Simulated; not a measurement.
With the unnamed program at the PBE level (PAW), Cu3Au in the Cu3Au type structure (Pm-3m) relaxes to a = 3.781 Å. Cu has 12 nearest neighbours from 2.67 Å (cuboctahedral); Au has 12 nearest neighbours from 2.67 Å (cuboctahedral). Its formation energy from the elements is -43 meV/atom, with no fitted shifts.

Electronic character: metallic (no gap).

Measured, for comparison: a (Å) 3.750 [temperature not stated; as given in Niraj K. Nepal, Santosh Adhikari, Jefferson E. Bates et al., Physical review. B. (2019), arXiv:1905.09348] against 3.781; ΔH_f (eV/atom) -0.07 [room temperature; 320 K; as given in Niraj K. Nepal, Santosh Adhikari, Jefferson E. Bates et al., Physical review. B. (2019), arXiv:1905.09348] against -0.04. The calculation is for a static lattice.

Symmetry was held in the PBE relaxation. The run is not spin-polarised. The references are the lowest solids computed at this level, not always the standard phases. Spin–orbit coupling is left out wherever it is not named.

Potentials: the later of the program's two PAW sets.
